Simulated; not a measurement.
# AlBH2 (singlet): r2SCAN0, wB97M-V over a scan of the distance B1–Al2, 6-31G

Aim: run AlBH2 (singlet) with these functionals over a scan of the distance B1–Al2, and hold them against the top wave-function level at the same points.

Program: an electronic-structure code, Gaussian basis. Level of theory: 6-31G, all electrons in the functionals. These are calculated values, not measurements.

Plan: r2SCAN0, wB97M-V, at 1.768 Å; 2.056 Å; 2.240 Å; 2.466 Å; 2.754 Å; 3.070 Å; 3.667 Å; 4.100 Å; 5.011 Å; 6.010 Å; 7.806 Å.

### 1 What is computed

The geometry derives from a PBE0/def2-TZVP stationary point (not a proven minimum). One bond is set to the value named and the two fragments are kept rigid.

4 atoms, charge 0, spin multiplicity 1.

Atoms are counted from 1 here; the program's logs count them from 0.

Bond lengths: B1–Al2 2.240 Å, B1–H3 1.206 Å, B1–H4 1.206 Å. Angles: Al2–B1–H3 123.6°, Al2–B1–H4 123.6°, H3–B1–H4 112.9°.

No dispersion term is added; wB97M-V holds VV10 nonlocal correlation.

The geometry shown and the zero of energy belong to the point 2.240 Å. The yardstick, FCI, and other wave-function levels (R restricted, U unrestricted, valence and pair active spaces) come from earlier runs.

### 2 r2SCAN0, 1.768 Å

Contents of in.yaml:

```yaml
crystal:
  periodic: [false, false, false]
  atoms:
    - {symbol: B, position_ang: [0.000000, 0.000000, 1.164565]}
    - {symbol: Al, position_ang: [0.000000, 0.000000, -0.603435]}
    - {symbol: H, position_ang: [0.000000, 1.004980, 1.831201]}
    - {symbol: H, position_ang: [0.000000, -1.004980, 1.831201]}
basis:
  gaussian: {orbitals: 6-31G}
magnetization: {spin_polarized: true, initial_magnetization: 0}
hamiltonian: {xc: {name: r2SCAN0}}
```

Started as:

```
dft run in.yaml --threads 1 --pin off --events-out ev --progress --plain --max-ram 3968MiB --backend cpu
```

Output:

```text
Functional definition: r2SCAN0
  name "r2SCAN0"
  cite "Bursch, Neugebauer, Ehlert & Grimme, J. Chem. Phys. 156, 134105 (2022) doi:10.1063/5.0086040"
  cite "Furness, Kaplan, Ning, Perdew & Sun, J. Phys. Chem. Lett. 11, 8208 (2020) doi:10.1021/acs.jpclett.0c02405"
  cite "Furness, Kaplan, Ning, Perdew & Sun, J. Phys. Chem. Lett. 11, 9248 (2020) doi:10.1021/acs.jpclett.0c03077"
  parent r2scan
  parameter a = 0.25
  parameter k0 = 0.174
  parameter k1 = 0.065
  parameter a1 = 4.9479
  exchange = (1 - a)*r2scan_x(k0 = k0, k1 = k1, a1 = a1) + a*exact_x
  correlation = r2scan_c
328 factors; integrals over basis functions are off by at most 2.5e-4 eV
mean field evaluation 1: about -7289.4919 eV, gradient 3.0e1 eV
mean field evaluation 2: about -7247.0536 eV, gradient 6.6e1 eV
mean field evaluation 4: about -7297.7784 eV, gradient 3.2e0 eV
mean field evaluation 8: about -7297.9248 eV, gradient 8.1e-2 eV
mean field evaluation 16: about -7297.9248 eV, gradient 9.7e-5 eV
mean field evaluation 32: about -7299.6636 eV, gradient 1.3e-2 eV
mean field evaluation 64: about -7289.4919 eV, gradient 3.0e1 eV
mean field evaluation 96: about -7299.3803 eV, gradient 4.1e0 eV
mean field -7299.66354325 eV, -268.2576873247 hartree, gradient 7.4e-6 eV, S^2 1.010745; 5 other end points of the search recorded, 0 dependent functions left out
reference -7299.66355384 eV, -268.2576877139 hartree; 10, 10 occupied and 16, 16 virtual orbitals, 328 factors
Total energy: -7299.66355384 eV, -268.2576877139 hartree
```

Wall time 6.5 s (1 thread of AMD EPYC 7R13, shared host).

From the report: ⟨S²⟩ of the determinant 1.011 (pure singlet: 0.00). The determinant is far from a pure spin state, so its energy mixes those of several spin states (harmless only where they are near-degenerate, as at dissociation).

### 3 r2SCAN0, 2.056 Å

Contents of in.yaml:

```yaml
crystal:
  periodic: [false, false, false]
  atoms:
    - {symbol: B, position_ang: [0.000000, 0.000000, 1.359767]}
    - {symbol: Al, position_ang: [0.000000, 0.000000, -0.696233]}
    - {symbol: H, position_ang: [0.000000, 1.004980, 2.026403]}
    - {symbol: H, position_ang: [0.000000, -1.004980, 2.026403]}
basis:
  gaussian: {orbitals: 6-31G}
magnetization: {spin_polarized: true, initial_magnetization: 0}
hamiltonian: {xc: {name: r2SCAN0}}
```

Launched as before.

Output, cut to the lines that bear on the results:

```text
Functional definition: r2SCAN0
  name "r2SCAN0"
  cite "Bursch, Neugebauer, Ehlert & Grimme, J. Chem. Phys. 156, 134105 (2022) doi:10.1063/5.0086040"
  cite "Furness, Kaplan, Ning, Perdew & Sun, J. Phys. Chem. Lett. 11, 8208 (2020) doi:10.1021/acs.jpclett.0c02405"
  cite "Furness, Kaplan, Ning, Perdew & Sun, J. Phys. Chem. Lett. 11, 9248 (2020) doi:10.1021/acs.jpclett.0c03077"
  parent r2scan
[...]
328 factors; integrals over basis functions are off by at most 2.6e-4 eV
[...]
mean field -7300.63638867 eV, -268.2934387346 hartree, gradient 1.6e-5 eV, S^2 0.765845; 7 other end points of the search recorded, 0 dependent functions left out
reference -7300.63639901 eV, -268.2934391146 hartree; 10, 10 occupied and 16, 16 virtual orbitals, 328 factors
Total energy: -7300.63639901 eV, -268.2934391146 hartree
```

Run time: 4.4 s. Hardware: 1 thread of AMD EPYC 7R13, shared host.

From the report: ⟨S²⟩ of the determinant 0.766 (pure singlet: 0.00). The determinant is far from a pure spin state, so its energy mixes those of several spin states (harmless only where they are near-degenerate, as at dissociation).

### 4 r2SCAN0, 2.240 Å

Contents of in.yaml:

```yaml
crystal:
  periodic: [false, false, false]
  atoms:
    - {symbol: B, position_ang: [0.000000, 0.000000, 1.484785]}
    - {symbol: Al, position_ang: [0.000000, 0.000000, -0.755666]}
    - {symbol: H, position_ang: [0.000000, 1.004980, 2.151421]}
    - {symbol: H, position_ang: [0.000000, -1.004980, 2.151421]}
basis:
  gaussian: {orbitals: 6-31G}
magnetization: {spin_polarized: true, initial_magnetization: 0}
hamiltonian: {xc: {name: r2SCAN0}}
```

Same command.

Output, cut to the lines that bear on the results:

```text
Functional definition: r2SCAN0
  name "r2SCAN0"
  cite "Bursch, Neugebauer, Ehlert & Grimme, J. Chem. Phys. 156, 134105 (2022) doi:10.1063/5.0086040"
  cite "Furness, Kaplan, Ning, Perdew & Sun, J. Phys. Chem. Lett. 11, 8208 (2020) doi:10.1021/acs.jpclett.0c02405"
  cite "Furness, Kaplan, Ning, Perdew & Sun, J. Phys. Chem. Lett. 11, 9248 (2020) doi:10.1021/acs.jpclett.0c03077"
  parent r2scan
[...]
328 factors; integrals over basis functions are off by at most 2.6e-4 eV
[...]
mean field -7300.68604309 eV, -268.2952635008 hartree, gradient 1.3e-5 eV, S^2 0.593226; 8 other end points of the search recorded, 0 dependent functions left out
reference -7300.68605308 eV, -268.2952638679 hartree; 10, 10 occupied and 16, 16 virtual orbitals, 328 factors
Total energy: -7300.68605308 eV, -268.2952638679 hartree
```

Wall time 3.8 s (1 thread of AMD EPYC 7R13, shared host).

From the report: ⟨S²⟩ of the determinant 0.593 (pure singlet: 0.00). The determinant is far from a pure spin state, so its energy mixes those of several spin states (harmless only where they are near-degenerate, as at dissociation).

### 5 r2SCAN0, 2.466 Å

Contents of in.yaml:

```yaml
crystal:
  periodic: [false, false, false]
  atoms:
    - {symbol: B, position_ang: [0.000000, 0.000000, 1.637659]}
    - {symbol: Al, position_ang: [0.000000, 0.000000, -0.828341]}
    - {symbol: H, position_ang: [0.000000, 1.004980, 2.304295]}
    - {symbol: H, position_ang: [0.000000, -1.004980, 2.304295]}
basis:
  gaussian: {orbitals: 6-31G}
magnetization: {spin_polarized: true, initial_magnetization: 0}
hamiltonian: {xc: {name: r2SCAN0}}
```

The command is unchanged.

Output, cut to the lines that bear on the results:

```text
Functional definition: r2SCAN0
  name "r2SCAN0"
  cite "Bursch, Neugebauer, Ehlert & Grimme, J. Chem. Phys. 156, 134105 (2022) doi:10.1063/5.0086040"
  cite "Furness, Kaplan, Ning, Perdew & Sun, J. Phys. Chem. Lett. 11, 8208 (2020) doi:10.1021/acs.jpclett.0c02405"
  cite "Furness, Kaplan, Ning, Perdew & Sun, J. Phys. Chem. Lett. 11, 9248 (2020) doi:10.1021/acs.jpclett.0c03077"
  parent r2scan
[...]
328 factors; integrals over basis functions are off by at most 2.6e-4 eV
[...]
mean field -7300.48315271 eV, -268.2878074169 hartree, gradient 2.0e-5 eV, S^2 0.385944; 6 other end points of the search recorded, 0 dependent functions left out
reference -7300.48316238 eV, -268.2878077723 hartree; 10, 10 occupied and 16, 16 virtual orbitals, 328 factors
Total energy: -7300.48316238 eV, -268.2878077723 hartree
```

Run time: 3 s. Hardware: 1 thread of AMD EPYC 7R13, shared host.

From the report: ⟨S²⟩ of the determinant 0.386 (pure singlet: 0.00).

From 2.240 Å: +0.203 eV.

### 6 r2SCAN0, 2.754 Å

Contents of in.yaml:

```yaml
crystal:
  periodic: [false, false, false]
  atoms:
    - {symbol: B, position_ang: [0.000000, 0.000000, 1.832861]}
    - {symbol: Al, position_ang: [0.000000, 0.000000, -0.921139]}
    - {symbol: H, position_ang: [0.000000, 1.004980, 2.499497]}
    - {symbol: H, position_ang: [0.000000, -1.004980, 2.499497]}
basis:
  gaussian: {orbitals: 6-31G}
magnetization: {spin_polarized: true, initial_magnetization: 0}
hamiltonian: {xc: {name: r2SCAN0}}
```

Same command.

Output, cut to the lines that bear on the results:

```text
Functional definition: r2SCAN0
  name "r2SCAN0"
  cite "Bursch, Neugebauer, Ehlert & Grimme, J. Chem. Phys. 156, 134105 (2022) doi:10.1063/5.0086040"
  cite "Furness, Kaplan, Ning, Perdew & Sun, J. Phys. Chem. Lett. 11, 8208 (2020) doi:10.1021/acs.jpclett.0c02405"
  cite "Furness, Kaplan, Ning, Perdew & Sun, J. Phys. Chem. Lett. 11, 9248 (2020) doi:10.1021/acs.jpclett.0c03077"
  parent r2scan
[...]
328 factors; integrals over basis functions are off by at most 2.7e-4 eV
[...]
mean field -7300.04752001 eV, -268.2717982103 hartree, gradient 3.5e-6 eV, S^2 0.173901; 7 other end points of the search recorded, 0 dependent functions left out
reference -7300.04752960 eV, -268.2717985628 hartree; 10, 10 occupied and 16, 16 virtual orbitals, 328 factors
Total energy: -7300.04752960 eV, -268.2717985628 hartree
```

It took 3.4 s on 1 thread of AMD EPYC 7R13, shared host.

From the report: ⟨S²⟩ of the determinant 0.174 (pure singlet: 0.00).

From 2.240 Å: +0.639 eV.

### 7 r2SCAN0, 3.070 Å

Contents of in.yaml:

```yaml
crystal:
  periodic: [false, false, false]
  atoms:
    - {symbol: B, position_ang: [0.000000, 0.000000, 2.047041]}
    - {symbol: Al, position_ang: [0.000000, 0.000000, -1.022959]}
    - {symbol: H, position_ang: [0.000000, 1.004980, 2.713677]}
    - {symbol: H, position_ang: [0.000000, -1.004980, 2.713677]}
basis:
  gaussian: {orbitals: 6-31G}
magnetization: {spin_polarized: true, initial_magnetization: 0}
hamiltonian: {xc: {name: r2SCAN0}}
```

Same command.

Output, cut to the lines that bear on the results:

```text
Functional definition: r2SCAN0
  name "r2SCAN0"
  cite "Bursch, Neugebauer, Ehlert & Grimme, J. Chem. Phys. 156, 134105 (2022) doi:10.1063/5.0086040"
  cite "Furness, Kaplan, Ning, Perdew & Sun, J. Phys. Chem. Lett. 11, 8208 (2020) doi:10.1021/acs.jpclett.0c02405"
  cite "Furness, Kaplan, Ning, Perdew & Sun, J. Phys. Chem. Lett. 11, 9248 (2020) doi:10.1021/acs.jpclett.0c03077"
  parent r2scan
[...]
328 factors; integrals over basis functions are off by at most 2.7e-4 eV
[...]
mean field -7299.50517450 eV, -268.2518673805 hartree, gradient 9.7e-6 eV, S^2 0.056162; 6 other end points of the search recorded, 0 dependent functions left out
reference -7299.50518421 eV, -268.2518677374 hartree; 10, 10 occupied and 16, 16 virtual orbitals, 328 factors
Total energy: -7299.50518421 eV, -268.2518677374 hartree
```

Run time: 6 s. Hardware: 1 thread of AMD EPYC 7R13, shared host.

From the report: ⟨S²⟩ of the determinant 0.056 (pure singlet: 0.00).

From 2.240 Å: +1.181 eV.

### 8 r2SCAN0, 3.667 Å

Contents of in.yaml:

```yaml
crystal:
  periodic: [false, false, false]
  atoms:
    - {symbol: B, position_ang: [0.000000, 0.000000, 2.451678]}
    - {symbol: Al, position_ang: [0.000000, 0.000000, -1.215322]}
    - {symbol: H, position_ang: [0.000000, 1.004980, 3.118314]}
    - {symbol: H, position_ang: [0.000000, -1.004980, 3.118314]}
basis:
  gaussian: {orbitals: 6-31G}
magnetization: {spin_polarized: true, initial_magnetization: 0}
hamiltonian: {xc: {name: r2SCAN0}}
```

The command is unchanged.

Output, cut to the lines that bear on the results:

```text
Functional definition: r2SCAN0
  name "r2SCAN0"
  cite "Bursch, Neugebauer, Ehlert & Grimme, J. Chem. Phys. 156, 134105 (2022) doi:10.1063/5.0086040"
  cite "Furness, Kaplan, Ning, Perdew & Sun, J. Phys. Chem. Lett. 11, 8208 (2020) doi:10.1021/acs.jpclett.0c02405"
  cite "Furness, Kaplan, Ning, Perdew & Sun, J. Phys. Chem. Lett. 11, 9248 (2020) doi:10.1021/acs.jpclett.0c03077"
  parent r2scan
[...]
328 factors; integrals over basis functions are off by at most 2.7e-4 eV
[...]
mean field -7298.68775805 eV, -268.2218278800 hartree, gradient 9.6e-6 eV, S^2 0.522385; 8 other end points of the search recorded, 0 dependent functions left out
reference -7298.68776846 eV, -268.2218282625 hartree; 10, 10 occupied and 16, 16 virtual orbitals, 328 factors
Total energy: -7298.68776846 eV, -268.2218282625 hartree
```

Wall time 6.5 s (1 thread of AMD EPYC 7R13, shared host).

From the report: ⟨S²⟩ of the determinant 0.522 (pure singlet: 0.00). The determinant is far from a pure spin state, so its energy mixes those of several spin states (harmless only where they are near-degenerate, as at dissociation).

From 2.240 Å: +1.998 eV.

### 9 r2SCAN0, 4.100 Å

Contents of in.yaml:

```yaml
crystal:
  periodic: [false, false, false]
  atoms:
    - {symbol: B, position_ang: [0.000000, 0.000000, 2.745159]}
    - {symbol: Al, position_ang: [0.000000, 0.000000, -1.354841]}
    - {symbol: H, position_ang: [0.000000, 1.004980, 3.411795]}
    - {symbol: H, position_ang: [0.000000, -1.004980, 3.411795]}
basis:
  gaussian: {orbitals: 6-31G}
magnetization: {spin_polarized: true, initial_magnetization: 0}
hamiltonian: {xc: {name: r2SCAN0}}
```

Launched as before.

Output, cut to the lines that bear on the results:

```text
Functional definition: r2SCAN0
  name "r2SCAN0"
  cite "Bursch, Neugebauer, Ehlert & Grimme, J. Chem. Phys. 156, 134105 (2022) doi:10.1063/5.0086040"
  cite "Furness, Kaplan, Ning, Perdew & Sun, J. Phys. Chem. Lett. 11, 8208 (2020) doi:10.1021/acs.jpclett.0c02405"
  cite "Furness, Kaplan, Ning, Perdew & Sun, J. Phys. Chem. Lett. 11, 9248 (2020) doi:10.1021/acs.jpclett.0c03077"
  parent r2scan
[...]
328 factors; integrals over basis functions are off by at most 2.7e-4 eV
[...]
mean field -7298.44236711 eV, -268.2128099295 hartree, gradient 5.0e-6 eV, S^2 0.779562; 7 other end points of the search recorded, 0 dependent functions left out
reference -7298.44237792 eV, -268.2128103268 hartree; 10, 10 occupied and 16, 16 virtual orbitals, 328 factors
Total energy: -7298.44237792 eV, -268.2128103268 hartree
```

Wall time 4.6 s (1 thread of AMD EPYC 7R13, shared host).

From the report: ⟨S²⟩ of the determinant 0.780 (pure singlet: 0.00). The determinant is far from a pure spin state, so its energy mixes those of several spin states (harmless only where they are near-degenerate, as at dissociation).

From 2.240 Å: +2.244 eV.

### 10 r2SCAN0, 5.011 Å

Contents of in.yaml:

```yaml
crystal:
  periodic: [false, false, false]
  atoms:
    - {symbol: B, position_ang: [0.000000, 0.000000, 0.919432]}
    - {symbol: Al, position_ang: [0.000000, 0.000000, -4.091568]}
    - {symbol: H, position_ang: [0.000000, 1.004980, 1.586068]}
    - {symbol: H, position_ang: [0.000000, -1.004980, 1.586068]}
basis:
  gaussian: {orbitals: 6-31G}
magnetization: {spin_polarized: true, initial_magnetization: 0}
hamiltonian: {xc: {name: r2SCAN0}}
```

Launched as before.

Output, cut to the lines that bear on the results:

```text
Functional definition: r2SCAN0
  name "r2SCAN0"
  cite "Bursch, Neugebauer, Ehlert & Grimme, J. Chem. Phys. 156, 134105 (2022) doi:10.1063/5.0086040"
  cite "Furness, Kaplan, Ning, Perdew & Sun, J. Phys. Chem. Lett. 11, 8208 (2020) doi:10.1021/acs.jpclett.0c02405"
  cite "Furness, Kaplan, Ning, Perdew & Sun, J. Phys. Chem. Lett. 11, 9248 (2020) doi:10.1021/acs.jpclett.0c03077"
  parent r2scan
[...]
328 factors; integrals over basis functions are off by at most 2.7e-4 eV
[...]
mean field -7298.25896465 eV, -268.2060700134 hartree, gradient 2.9e-6 eV, S^2 0.961444; 8 other end points of the search recorded, 0 dependent functions left out
reference -7298.25897584 eV, -268.2060704244 hartree; 10, 10 occupied and 16, 16 virtual orbitals, 328 factors
Total energy: -7298.25897584 eV, -268.2060704244 hartree
```

Run time: 7.5 s. Hardware: 1 thread of AMD EPYC 7R13, shared host.

From the report: ⟨S²⟩ of the determinant 0.961 (pure singlet: 0.00). The determinant is far from a pure spin state, so its energy mixes those of several spin states (harmless only where they are near-degenerate, as at dissociation).

From 2.240 Å: +2.427 eV.

### 11 r2SCAN0, 6.010 Å

Contents of in.yaml:

```yaml
crystal:
  periodic: [false, false, false]
  atoms:
    - {symbol: B, position_ang: [0.000000, 0.000000, 1.169182]}
    - {symbol: Al, position_ang: [0.000000, 0.000000, -4.840818]}
    - {symbol: H, position_ang: [0.000000, 1.004980, 1.835818]}
    - {symbol: H, position_ang: [0.000000, -1.004980, 1.835818]}
basis:
  gaussian: {orbitals: 6-31G}
magnetization: {spin_polarized: true, initial_magnetization: 0}
hamiltonian: {xc: {name: r2SCAN0}}
```

Launched as before.

Output, cut to the lines that bear on the results:

```text
Functional definition: r2SCAN0
  name "r2SCAN0"
  cite "Bursch, Neugebauer, Ehlert & Grimme, J. Chem. Phys. 156, 134105 (2022) doi:10.1063/5.0086040"
  cite "Furness, Kaplan, Ning, Perdew & Sun, J. Phys. Chem. Lett. 11, 8208 (2020) doi:10.1021/acs.jpclett.0c02405"
  cite "Furness, Kaplan, Ning, Perdew & Sun, J. Phys. Chem. Lett. 11, 9248 (2020) doi:10.1021/acs.jpclett.0c03077"
  parent r2scan
[...]
328 factors; integrals over basis functions are off by at most 2.7e-4 eV
[...]
mean field -7298.21645170 eV, -268.2045076910 hartree, gradient 2.7e-6 eV, S^2 1.001197; 9 other end points of the search recorded, 0 dependent functions left out
reference -7298.21646324 eV, -268.2045081154 hartree; 10, 10 occupied and 16, 16 virtual orbitals, 328 factors
Total energy: -7298.21646324 eV, -268.2045081154 hartree
```

It took 18 s on 1 thread of AMD EPYC 7R13, shared host.

From the report: ⟨S²⟩ of the determinant 1.001 (pure singlet: 0.00). The determinant is far from a pure spin state, so its energy mixes those of several spin states (harmless only where they are near-degenerate, as at dissociation).

From 2.240 Å: +2.470 eV.

### 12 r2SCAN0, 7.806 Å

Contents of in.yaml:

```yaml
crystal:
  periodic: [false, false, false]
  atoms:
    - {symbol: B, position_ang: [0.000000, 0.000000, 1.618182]}
    - {symbol: Al, position_ang: [0.000000, 0.000000, -6.187818]}
    - {symbol: H, position_ang: [0.000000, 1.004980, 2.284818]}
    - {symbol: H, position_ang: [0.000000, -1.004980, 2.284818]}
basis:
  gaussian: {orbitals: 6-31G}
magnetization: {spin_polarized: true, initial_magnetization: 0}
hamiltonian: {xc: {name: r2SCAN0}}
```

Launched as before.

Output, cut to the lines that bear on the results:

```text
Functional definition: r2SCAN0
  name "r2SCAN0"
  cite "Bursch, Neugebauer, Ehlert & Grimme, J. Chem. Phys. 156, 134105 (2022) doi:10.1063/5.0086040"
  cite "Furness, Kaplan, Ning, Perdew & Sun, J. Phys. Chem. Lett. 11, 8208 (2020) doi:10.1021/acs.jpclett.0c02405"
  cite "Furness, Kaplan, Ning, Perdew & Sun, J. Phys. Chem. Lett. 11, 9248 (2020) doi:10.1021/acs.jpclett.0c03077"
  parent r2scan
[...]
328 factors; integrals over basis functions are off by at most 2.7e-4 eV
[...]
mean field -7298.21016523 eV, -268.2042766678 hartree, gradient 6.2e-6 eV, S^2 1.001190; 9 other end points of the search recorded, 0 dependent functions left out
reference -7298.21017858 eV, -268.2042771582 hartree; 10, 10 occupied and 16, 16 virtual orbitals, 328 factors
Total energy: -7298.21017858 eV, -268.2042771582 hartree
```

It took 16 s on 1 thread of AMD EPYC 7R13, shared host.

From the report: ⟨S²⟩ of the determinant 1.001 (pure singlet: 0.00). The determinant is far from a pure spin state, so its energy mixes those of several spin states (harmless only where they are near-degenerate, as at dissociation).

From 2.240 Å: +2.476 eV.

### 13 wB97M-V, 1.768 Å

Contents of in.yaml:

```yaml
crystal:
  periodic: [false, false, false]
  atoms:
    - {symbol: B, position_ang: [0.000000, 0.000000, 1.164565]}
    - {symbol: Al, position_ang: [0.000000, 0.000000, -0.603435]}
    - {symbol: H, position_ang: [0.000000, 1.004980, 1.831201]}
    - {symbol: H, position_ang: [0.000000, -1.004980, 1.831201]}
basis:
  gaussian: {orbitals: 6-31G}
magnetization: {spin_polarized: true, initial_magnetization: 0}
hamiltonian: {xc: {name: wB97M-V}}
output: {orbitals: {seedname: orbitals}}
```

Same command.

Output, cut to the lines that bear on the results:

```text
Functional definition: wB97M-V
  name "wB97M-V"
  cite "Mardirossian & Head-Gordon, J. Chem. Phys. 144, 214110 (2016) doi:10.1063/1.4952647"
  cite "Becke, J. Chem. Phys. 107, 8554 (1997) doi:10.1063/1.475007"
  cite "Vydrov & Van Voorhis, J. Chem. Phys. 133, 244103 (2010) doi:10.1063/1.3521275"
  # Of w^i u^j: cxij and so on, Table III.
[...]
  gx(w, u) = 1 - cx + cx01*u + cx10*w
  gss(w, u) = css00 + css04*u^4 + css10*w + css20*w^2 + css43*w^4*u^3
  gos(w, u) = cos00 + cos10*w + (cos20 + cos21*u)*w^2 + (cos60 + cos61*u)*w^6
[...]
      + integral(e_c_pw_mod_opposite_spin*gos(b97_w_opposite, b97_u_opposite)) + vv10(b, c)
328 factors; integrals over basis functions are off by at most 2.5e-4 eV
134 factors; integrals over basis functions are off by at most 5.5e-6 eV
[...]
mean field -7299.91018846 eV, -268.2667513690 hartree, gradient 3.8e-6 eV, S^2 0.813124; 9 other end points of the search recorded, 0 dependent functions left out
reference -7299.91022152 eV, -268.2667525841 hartree; 10, 10 occupied and 16, 16 virtual orbitals, 328 factors
Total energy: -7299.91022152 eV, -268.2667525841 hartree
```

It took 14 s on 1 thread of AMD EPYC 7R13, shared host.

From the report: ⟨S²⟩ of the determinant 0.813 (pure singlet: 0.00). The determinant is far from a pure spin state, so its energy mixes those of several spin states (harmless only where they are near-degenerate, as at dissociation).

(Continued in part 2 of 2.)
